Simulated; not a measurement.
NbSi₂ in space group P6_222 (No. 180; Nb on 3d, Si on 6j), PBE (plane waves, PAW), all energies at zero smearing, with the estimated change up to a 700 eV cutoff added, with one set of potentials and settings (totals compare only within such a set). Cell of 9 atoms (3 Nb, 6 Si): -17476.736 eV.

```tsv
element	reference phase	E (eV/atom)
Nb	Im-3m, 1 atoms in the cell	-4552.2836
Si	Fd-3m, 2 atoms in the cell	-635.8096
```

Formation energy per atom, worked out: (-17476.736 − 3×(-4552.2836) − 6×(-635.8096))/9 = -0.559 eV/atom (-54 kJ per mol of atoms), at 0 K, without zero-point energy or fitted corrections.

Measured, for comparison: ΔH_f (eV/atom) -0.56 [room temperature; 298 K; as given in Amanda Wang, Ryan Kingsbury, Matthew McDermott et al., Scientific Reports (2021), doi:10.1038/s41598-021-94550-5] against -0.56. The calculation is for a static lattice.

The cell was relaxed with PBE under the symmetry of its start. The run is not spin-polarised. The references are the lowest solids computed at this level, not always the standard phases.

Potentials: the later of the program's two PAW sets.
